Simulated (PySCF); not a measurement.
CF4, charge -1, doublet, at the geometry of the source list (a state made from the parent by changing its charge; the spin is typed, not shown lowest); SVWN5/3-21G (PySCF).

Here is a job for PySCF.
```python
from pyscf import gto, scf, dft

mol = gto.Mole()
mol.atom = '''
    F    -0.03650000   -1.03070000   -0.81450000
    C     0.00000000    0.00000000   -0.00000000
    F    -0.13860000    1.10930000   -0.69080000
    F    -0.97710000   -0.09710000    0.87340000
    F     1.15220000    0.01840000    0.63180000
'''
mol.basis = '3-21g'
mol.charge = -1
mol.spin = 1
mol.verbose = 4
mol.build()

mf = dft.UKS(mol)
mf.xc = 'lda,vwn'
mf.kernel()
```

Output, abridged:

```
PySCF version 2.14.0

[INPUT] verbose = 4
[INPUT] num. atoms = 5
[INPUT] num. electrons = 43
[INPUT] charge = -1
[INPUT] spin (= nelec alpha-beta = 2S) = 1
[INPUT] symmetry False subgroup None
[INPUT] Mole.unit = angstrom
[INPUT] Symbol           X                Y                Z      unit          X                Y                Z       unit  Magmom
[...]
nuclear repulsion = 206.817744353436
number of shells = 25
number of NR pGTOs = 75
number of NR cGTOs = 45
basis = 3-21g
ecp = {}

******** <class 'pyscf.dft.uks.UKS'> ********
method = UKS
initial guess = minao
damping factor = 0
level_shift factor = 0
DIIS = <class 'pyscf.scf.diis.CDIIS'>
diis_start_cycle = 1
diis_space = 8
diis_damp = 0
SCF conv_tol = 1e-09
SCF conv_tol_grad = None
SCF max_cycles = 50
direct_scf = True
direct_scf_tol = 1e-13
number electrons alpha = 22  beta = 21
XC library pyscf.dft.libxc version 7.1.2
    S. Lehtola, C. Steigemann, M. J. T. Oliveira, and M. A. L. Marques,  SoftwareX 7, 1–5 (2018)
XC functionals = lda,vwn
    P. A. M. Dirac,  Math. Proc. Cambridge Philos. Soc. 26, 376 (1930)
    F. Bloch,  Z. Phys. 57, 545 (1929)
    S. H. Vosko, L. Wilk, and M. Nusair,  Can. J. Phys. 58, 1200 (1980)
radial grids:
    Treutler-Ahlrichs [JCP 102, 346 (1995); DOI:10.1063/1.469408] (M4) radial grids

becke partition: Becke, JCP 88, 2547 (1988); DOI:10.1063/1.454033
pruning grids: <function nwchem_prune>
grids dens level: 3
symmetrized grids: False
atomic radii adjust function: <function treutler_atomic_radii_adjust>
small_rho_cutoff = 0
Set gradient conv threshold to 3.16228e-05
tot grids = 71168
init E= -432.945562510118

cycle= 1 E= -431.78240752852  delta_E= 1.16  |g|= 0.737  |ddm|= 4.41
cycle= 2 E= -431.540579461362  delta_E= 0.242  |g|= 1.15  |ddm|= 5.23
cycle= 3 E= -431.908778667103  delta_E= -0.368  |g|= 0.217  |ddm|= 5.01
cycle= 4 E= -431.875414209245  delta_E= 0.0334  |g|= 0.342  |ddm|= 4.65
cycle= 5 E= -431.908194895377  delta_E= -0.0328  |g|= 0.181  |ddm|= 1.42
cycle= 6 E= -431.894777495458  delta_E= 0.0134  |g|= 0.231  |ddm|= 4.37
cycle= 7 E= -431.903350422502  delta_E= -0.00857  |g|= 0.195  |ddm|= 3.36
cycle= 8 E= -431.913167378989  delta_E= -0.00982  |g|= 0.161  |ddm|= 0.838
cycle= 9 E= -431.912062056863  delta_E= 0.00111  |g|= 0.157  |ddm|= 0.925
cycle= 10 E= -431.910822213884  delta_E= 0.00124  |g|= 0.166  |ddm|= 3.19
cycle= 11 E= -431.90728414882  delta_E= 0.00354  |g|= 0.182  |ddm|= 2.44
cycle= 12 E= -431.919480498797  delta_E= -0.0122  |g|= 0.128  |ddm|= 2.07
[...]
cycle= 20 E= -431.922787262392  delta_E= -0.00163  |g|= 0.119  |ddm|= 0.625
cycle= 21 E= -431.926349322116  delta_E= -0.00356  |g|= 0.106  |ddm|= 1.45
cycle= 22 E= -431.914898120901  delta_E= 0.0115  |g|= 0.154  |ddm|= 1.37
cycle= 23 E= -431.926349048089  delta_E= -0.0115  |g|= 0.0957  |ddm|= 1.26
cycle= 24 E= -431.91827969631  delta_E= 0.00807  |g|= 0.133  |ddm|= 2.32
cycle= 25 E= -431.931391213268  delta_E= -0.0131  |g|= 0.0634  |ddm|= 2.32
cycle= 26 E= -431.931972169089  delta_E= -0.000581  |g|= 0.0629  |ddm|= 1.25
cycle= 27 E= -431.927321320682  delta_E= 0.00465  |g|= 0.0974  |ddm|= 1.53
cycle= 28 E= -431.926613647822  delta_E= 0.000708  |g|= 0.0992  |ddm|= 0.486
cycle= 29 E= -431.928990835147  delta_E= -0.00238  |g|= 0.0839  |ddm|= 0.275
cycle= 30 E= -431.932243477649  delta_E= -0.00325  |g|= 0.058  |ddm|= 1.06
cycle= 31 E= -431.929449747133  delta_E= 0.00279  |g|= 0.0789  |ddm|= 0.455
cycle= 32 E= -431.931492939993  delta_E= -0.00204  |g|= 0.0634  |ddm|= 0.304
cycle= 33 E= -431.923888267314  delta_E= 0.0076  |g|= 0.111  |ddm|= 0.837
cycle= 34 E= -431.927891735904  delta_E= -0.004  |g|= 0.0892  |ddm|= 1.22
cycle= 35 E= -431.927145987886  delta_E= 0.000746  |g|= 0.0932  |ddm|= 0.453
cycle= 36 E= -431.927059430186  delta_E= 8.66e-05  |g|= 0.0915  |ddm|= 0.541
cycle= 37 E= -431.931051635003  delta_E= -0.00399  |g|= 0.0661  |ddm|= 0.464
cycle= 38 E= -431.925453336944  delta_E= 0.0056  |g|= 0.107  |ddm|= 1.28
cycle= 39 E= -431.930843975237  delta_E= -0.00539  |g|= 0.067  |ddm|= 1.71
cycle= 40 E= -431.932518327371  delta_E= -0.00167  |g|= 0.0546  |ddm|= 0.725
cycle= 41 E= -431.927640977313  delta_E= 0.00488  |g|= 0.091  |ddm|= 1.25
cycle= 42 E= -431.92973944026  delta_E= -0.0021  |g|= 0.0786  |ddm|= 0.409
cycle= 43 E= -431.923653529559  delta_E= 0.00609  |g|= 0.108  |ddm|= 0.836
cycle= 44 E= -431.93179410953  delta_E= -0.00814  |g|= 0.062  |ddm|= 2.04
cycle= 45 E= -431.932185626756  delta_E= -0.000392  |g|= 0.0593  |ddm|= 0.719
cycle= 46 E= -431.93431037013  delta_E= -0.00212  |g|= 0.0319  |ddm|= 1.14
cycle= 47 E= -431.93446301686  delta_E= -0.000153  |g|= 0.0289  |ddm|= 0.577
cycle= 48 E= -431.934191358803  delta_E= 0.000272  |g|= 0.0338  |ddm|= 0.225
cycle= 49 E= -431.933983603487  delta_E= 0.000208  |g|= 0.0372  |ddm|= 0.0844
cycle= 50 E= -431.934592933188  delta_E= -0.000609  |g|= 0.0262  |ddm|= 0.211
SCF not converged.
SCF energy = -431.934592933188 after 50 cycles  <S^2> = 0.75036524  2S+1 = 2.0003652
```

Convergence was not reached.
